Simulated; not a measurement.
Task: TiAl (L1₀ or tetragonal B2, P4/mmm) is relaxed with PBE in a plane-wave PAW code. What lattice parameters of the conventional cell result?

Result: a = 2.822 Å, c = 4.077 Å.

Measured, for comparison: c (Å) 4.077 [temperature not stated; as given in Rajendra R. Zope, Y. Mishin, Physical review. B, Condensed matter (2003), arXiv:cond-mat/0306298] against 4.077. The calculation is for a static lattice.

Symmetry was held in the PBE relaxation; phonons on a q-mesh show no instability. The run is not spin-polarised. Axis ratios of metals converge slowly with the k-mesh, so a and c are less sure than the volume.

Potentials: the later of the program's two PAW sets.
